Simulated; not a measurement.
# AlH4+ (singlet): from Hartree-Fock to the top rungs, cc-pVDZ

How much of the correlation energy of AlH4+ (singlet) does each wave-function method recover here?

Method: cc-pVDZ, core rule «outside noble gas», up to 5 orbitals frozen; program: unnamed code, Gaussian basis.

To be run: UHF; CCSD(T) on RHF; CCSD(T) on UHF; BCCD(T) on RHF; CISD; CCSDT(Q) on RHF; CCSDT(Q) on UHF; CCSDTQ on RHF; CASSCF and MRCISD+Q, 6 electrons in 8 orbitals; CASSCF and NEVPT2, 6 electrons in 8 orbitals; Full CI.

9 further runs of the same task are left out: 3 for a known fault of the program, 1 that didn't finish, 5 set aside as unsound or not needed.

## Step 1: The geometry

The geometry is a PBE0/def2-TZVP stationary point (not a proven minimum) of the parent state, kept for this charge and spin.

5 atoms, charge 1, spin multiplicity 1.

Atoms are counted from 1 here; the program's logs count them from 0.

Bond lengths: Al1–H2 1.663 Å, Al1–H3 1.663 Å, Al1–H4 1.663 Å, Al1–H5 1.663 Å. Angles: H2–Al1–H3 135.7°, H2–Al1–H4 64.5°, H2–Al1–H5 135.7°, H3–Al1–H4 135.7°, H3–Al1–H5 64.5°, H4–Al1–H5 135.7°.

In the tables R marks a restricted determinant and U an unrestricted one; 'valence' is the active space of 6 electrons in 8 orbitals; energies count from the table's Hartree-Fock row.

## Step 2: UHF

File in.yaml:

```yaml
crystal:
  periodic: [false, false, false]
  atoms:
    - {symbol: Al, position_ang: [0.000000, 0.000000, 0.000000]}
    - {symbol: H, position_ang: [0.621180, 1.410429, 0.625916]}
    - {symbol: H, position_ang: [-0.624953, -1.407416, 0.628935]}
    - {symbol: H, position_ang: [-0.629895, 1.403521, -0.632699]}
    - {symbol: H, position_ang: [0.633669, -1.406534, -0.622152]}
basis:
  gaussian: {orbitals: cc-pVDZ}
total_charge: 1
magnetization: {spin_polarized: true, initial_magnetization: 0}
hamiltonian: {xc: hf}
output: {orbitals: {seedname: orbitals}}
```

Run with:

```console
$ dft run in.yaml --threads 1 --pin off --events-out ev --progress --plain --max-ram 2393MiB
```

What it wrote:

```text
Functional definition: HF
  name "HF"
  cite "Fock, Z. Phys. 61, 126 (1930) doi:10.1007/BF01340294"
  parent pbe
  exchange = exact_x
  correlation = 0
352 factors; integrals over basis functions are off by at most 1.2e-3 eV
mean field evaluation 1: about -6627.0314 eV, gradient 1.2e1 eV
mean field evaluation 2: about -6627.0319 eV, gradient 1.2e1 eV
mean field evaluation 4: about -6628.6497 eV, gradient 5.1e-1 eV
mean field evaluation 8: about -6628.6538 eV, gradient 1.3e-4 eV
mean field evaluation 16: about -6628.8733 eV, gradient 1.5e0 eV
mean field evaluation 32: about -6629.6829 eV, gradient 2.2e0 eV
mean field evaluation 64: about -6632.8673 eV, gradient 4.7e0 eV
mean field -6633.26040663 eV, -243.7678237584 hartree, gradient 6.4e-5 eV, S^2 1.065411; 5 other end points of the search recorded, 0 dependent functions left out
reference -6633.26040663 eV, -243.7678237584 hartree; 8, 8 occupied and 30, 30 virtual orbitals, 352 factors
Total energy: -6633.26040663 eV, -243.7678237584 hartree
```

It took 0.33 s on 1 thread of Arm Neoverse V2, shared host.

From the report: ⟨S²⟩ of the determinant 1.065 (pure singlet: 0.00). The determinant is far from a pure spin state, so its energy mixes those of several spin states (harmless only where they are near-degenerate, as at dissociation).

The unrestricted solution breaks the spin symmetry, so the restricted determinant is unstable here.

## Step 3: CCSD(T) on RHF

in.yaml: that of step 2 with these lines changed.

```diff
@@ -11,4 +11,4 @@
 total_charge: 1
-magnetization: {spin_polarized: true, initial_magnetization: 0}
-hamiltonian: {xc: hf}
-output: {orbitals: {seedname: orbitals}}
+magnetization: {spin_polarized: false}
+correlation: {method: ccsd_t, electrons: outside_noble_gas}
+output: {forces: true}
```

The command is unchanged.

What it wrote, shortened:

```text
Functional definition: HF
  name "HF"
  cite "Fock, Z. Phys. 61, 126 (1930) doi:10.1007/BF01340294"
  parent pbe
[...]
352 factors; integrals over basis functions are off by at most 1.2e-3 eV
[...]
mean field -6629.99896029 eV, -243.6479678159 hartree, gradient 1.9e-6 eV, S^2 0.000000; 6 other end points of the search recorded, 0 dependent functions left out; unrestricted orbitals would lower it
[...]
determinant -6629.99896029 eV, -243.6479678159 hartree, with singles and doubles -6635.18095188 eV, -243.8384024944 hartree
determinant -6628.65376499 eV, -243.5985328006 hartree, with singles and doubles -6632.85936000 eV, -243.7530855666 hartree
[...]
unrestricted determinant -6633.26040663 eV, -243.7678237583 hartree, S^2 1.0654
5 core orbitals not correlated: weight in the atoms' cores, before any rotation towards them, 1.000 or more for the frozen orbitals, at most 0.000 for the correlated occupied ones
reference -6629.99896029 eV, -243.6479678159 hartree; 3, 3 occupied and 30, 30 virtual orbitals, 352 factors
second order -3.49318149 eV of doubles, -0.00000000 eV of singles
cycle   1  -4.00912439 eV  change   -9.5e-1 eV  update   1.4e-1
[...]
cycle  18  -5.18885484 eV  change   -4.1e-8 eV  update   6.3e-8
perturbative correction -0.57752457 eV, -0.0212236366 hartree
WARN: these amplitudes may be one of several solutions (largest doubles amplitude 0.72, level shift 2.10 eV)
[...]
WARN: the results are in doubt because the forces break the atoms' symmetry
Total energy: -6635.76533971 eV, -243.8598783509 hartree
Atom 0 at     0.000000     0.000000     0.000000 Å, force     0.000000    -0.000002     0.000000 eV/Å
Atom 1 at     0.621180     1.410429     0.625916 Å, force    -0.051741     0.143942     0.338691 eV/Å
Atom 2 at    -0.624953    -1.407416     0.628935 Å, force     0.049701    -0.142311     0.339684 eV/Å
Atom 3 at    -0.629895     1.403521    -0.632699 Å, force     0.050854     0.142625    -0.339382 eV/Å
Atom 4 at     0.633669    -1.406534    -0.622152 Å, force    -0.048813    -0.144253    -0.338993 eV/Å
Dipole moment:    -0.000000     0.000000    -0.000000 e Å
In doubt: the forces break the atoms' symmetry
```

Wall time 1.1 s (1 thread of Arm Neoverse V2, shared host).

From the report: correlation -5.7664 eV; T1 0.047; largest double amplitude 0.72. Mind the lines of doubt at the end of the log.

## Step 4: CCSD(T) on UHF

in.yaml: that of step 3 with these lines changed.

```diff
@@ -11,3 +11,3 @@
 total_charge: 1
-magnetization: {spin_polarized: false}
+magnetization: {spin_polarized: true, initial_magnetization: 0}
 correlation: {method: ccsd_t, electrons: outside_noble_gas}
```

Same command.

What it wrote, shortened:

```text
Functional definition: HF
  name "HF"
  cite "Fock, Z. Phys. 61, 126 (1930) doi:10.1007/BF01340294"
  parent pbe
[...]
352 factors; integrals over basis functions are off by at most 1.2e-3 eV
[...]
mean field -6633.26040663 eV, -243.7678237584 hartree, gradient 1.0e-6 eV, S^2 1.065412; 10 other end points of the search recorded, 0 dependent functions left out
determinant -6633.26040663 eV, -243.7678237584 hartree, with singles and doubles -6635.71641003 eV, -243.8580802183 hartree
determinant -6628.65376499 eV, -243.5985328006 hartree, with singles and doubles -6632.91629134 eV, -243.7551777546 hartree
5 core orbitals not correlated: weight in the atoms' cores, before any rotation towards them, 1.000 or more for the frozen orbitals, at most 0.000 for the correlated occupied ones
reference -6633.26040663 eV, -243.7678237584 hartree; 3, 3 occupied and 30, 30 virtual orbitals, 352 factors
second order -1.73322525 eV of doubles, -0.00000000 eV of singles
cycle   1  -2.41864634 eV  change   -1.5e-1 eV  update   2.1e-2
[...]
cycle  13  -2.43473721 eV  change    7.7e-7 eV  update   6.2e-7
perturbative correction -0.03993820 eV, -0.0014677019 hartree
[...]
Total energy: -6635.73508205 eV, -243.8587664024 hartree
Atom 0 at     0.000000     0.000000     0.000000 Å, force    -0.000000    -0.000001     0.000000 eV/Å
Atom 1 at     0.621180     1.410429     0.625916 Å, force     0.077782     0.105710     0.078325 eV/Å
Atom 2 at    -0.624953    -1.407416     0.628935 Å, force    -0.078253    -0.105333     0.078363 eV/Å
Atom 3 at    -0.629895     1.403521    -0.632699 Å, force    -0.078435     0.104847    -0.078833 eV/Å
Atom 4 at     0.633669    -1.406534    -0.622152 Å, force     0.078906    -0.105223    -0.077855 eV/Å
Dipole moment:     0.000000    -0.000000    -0.000000 e Å
```

It took 1.6 s on 1 thread of Arm Neoverse V2, shared host.

From the report: ⟨S²⟩ of the determinant 1.065 (pure singlet: 0.00); correlation -2.4747 eV; T1 0.022; largest double amplitude 0.05. The determinant is far from a pure spin state, so its energy mixes those of several spin states (harmless only where they are near-degenerate, as at dissociation).

## Step 5: BCCD(T) on RHF

in.yaml: that of step 4 with these lines changed.

```diff
@@ -11,4 +11,3 @@
 total_charge: 1
-magnetization: {spin_polarized: true, initial_magnetization: 0}
-correlation: {method: ccsd_t, electrons: outside_noble_gas}
-output: {forces: true}
+magnetization: {spin_polarized: false}
+correlation: {method: bccd_t, electrons: outside_noble_gas}
```

Same command.

What it wrote, shortened:

```text
Functional definition: HF
  name "HF"
  cite "Fock, Z. Phys. 61, 126 (1930) doi:10.1007/BF01340294"
  parent pbe
[...]
352 factors; integrals over basis functions are off by at most 1.2e-3 eV
[...]
mean field -6629.99896029 eV, -243.6479678159 hartree, gradient 1.9e-6 eV, S^2 0.000000; 6 other end points of the search recorded, 0 dependent functions left out; unrestricted orbitals would lower it
[...]
determinant -6629.99896029 eV, -243.6479678159 hartree, with singles and doubles -6635.18095188 eV, -243.8384024944 hartree
determinant -6628.65376499 eV, -243.5985328006 hartree, with singles and doubles -6632.85936000 eV, -243.7530855666 hartree
[...]
unrestricted determinant -6633.26040663 eV, -243.7678237583 hartree, S^2 1.0654
5 core orbitals not correlated: weight in the atoms' cores, before any rotation towards them, 1.000 or more for the frozen orbitals, at most 0.000 for the correlated occupied ones
reference -6629.99896029 eV, -243.6479678159 hartree; 3, 3 occupied and 30, 30 virtual orbitals, 352 factors
second order -3.49318149 eV of doubles, -0.00000000 eV of singles
cycle   1  -4.03387623 eV  change   -9.7e-1 eV  update   1.4e-1
[...]
cycle  16  -5.20167927 eV  change    2.1e-6 eV  update   8.3e-7
perturbative correction -0.57979753 eV, -0.0213071661 hartree
WARN: these amplitudes may be one of several solutions (largest doubles amplitude 0.73, level shift 2.10 eV)
Total energy: -6635.78043708 eV, -243.8604331693 hartree
```

Wall time 0.9 s (1 thread of Arm Neoverse V2, shared host).

From the report: correlation -5.7815 eV; largest double amplitude 0.73. The report flags that the cluster equations may have other roots.

## Step 6: CISD

in.yaml: that of step 5 with these lines changed.

```diff
@@ -11,3 +11,2 @@
 total_charge: 1
-magnetization: {spin_polarized: false}
-correlation: {method: bccd_t, electrons: outside_noble_gas}
+correlation: {active_space: {ras: {orbitals: [3, 0, 30], electrons: 6, max_holes: 2, max_particles: 2}, fixed_orbitals: true}}
```

Launched as before.

What it wrote:

```text
Functional definition: HF
  name "HF"
  cite "Fock, Z. Phys. 61, 126 (1930) doi:10.1007/BF01340294"
  parent pbe
  exchange = exact_x
  correlation = 0
352 factors; integrals over basis functions are off by at most 1.2e-3 eV
mean field evaluation 1: about -6627.0314 eV, gradient 1.6e1 eV
mean field evaluation 2: about -6627.0319 eV, gradient 1.6e1 eV
mean field evaluation 4: about -6628.6497 eV, gradient 7.3e-1 eV
mean field evaluation 8: about -6628.6538 eV, gradient 1.7e-4 eV
mean field evaluation 16: about -6628.6538 eV, gradient 2.9e-6 eV
mean field evaluation 32: about -6628.6538 eV, gradient 5.3e-6 eV
mean field -6629.99896029 eV, -243.6479678159 hartree, gradient 1.9e-6 eV, S^2 0.000000; 4 other end points of the search recorded, 0 dependent functions left out
reference -6629.99896029 eV, -243.6479678159 hartree; 8, 8 occupied and 30, 30 virtual orbitals, 352 factors
state -6634.72681447 eV, -243.8217132525 hartree
Total energy: -6634.72681447 eV, -243.8217132525 hartree
```

Wall time 0.45 s (1 thread of Arm Neoverse V2, shared host).

From the report: 5,461 determinants.

## Step 7: CCSDT(Q) on RHF

in.yaml: that of step 6 with these lines changed.

```diff
@@ -11,2 +11,3 @@
 total_charge: 1
-correlation: {active_space: {ras: {orbitals: [3, 0, 30], electrons: 6, max_holes: 2, max_particles: 2}, fixed_orbitals: true}}
+magnetization: {spin_polarized: false}
+correlation: {method: ccsdt_q, electrons: outside_noble_gas}
```

Same command.

What it wrote, shortened:

```text
Functional definition: HF
  name "HF"
  cite "Fock, Z. Phys. 61, 126 (1930) doi:10.1007/BF01340294"
  parent pbe
[...]
723 factors; integrals over basis functions are off by at most 2.2e-7 eV
[...]
mean field -6629.99900332 eV, -243.6479693974 hartree, gradient 1.7e-6 eV, S^2 0.000000; 6 other end points of the search recorded, 0 dependent functions left out; unrestricted orbitals would lower it
[...]
determinant -6629.99900332 eV, -243.6479693974 hartree, with singles and doubles -6635.18099282 eV, -243.8384039991 hartree
determinant -6628.65380254 eV, -243.5985341805 hartree, with singles and doubles -6632.85941182 eV, -243.7530874707 hartree
[...]
unrestricted determinant -6633.26046492 eV, -243.7678259005 hartree, S^2 1.0654
5 core orbitals not correlated: weight in the atoms' cores, before any rotation towards them, 1.000 or more for the frozen orbitals, at most 0.000 for the correlated occupied ones
reference -6629.99900332 eV, -243.6479693974 hartree; 3, 3 occupied and 30, 30 virtual orbitals, 723 factors
second order -3.49324494 eV of doubles, -0.00000000 eV of singles
cycle   1  -4.00913325 eV  change   -9.5e-1 eV  update   1.5e-1
[...]
cycle  25  -5.77684071 eV  change    1.5e-7 eV  update   2.1e-8
perturbative correction 0.01254297 eV, 0.0004609457 hartree
WARN: these amplitudes may be one of several solutions (largest doubles amplitude 1.01, level shift 2.10 eV)
Total energy: -6635.76330106 eV, -243.8598034322 hartree
```

Wall time 2.6 s (1 thread of Arm Neoverse V2, shared host).

From the report: correlation -5.7643 eV; T1 0.056; largest double amplitude 1.01. The report flags that the cluster equations may have other roots.

(Continued in part 2 of 2.)
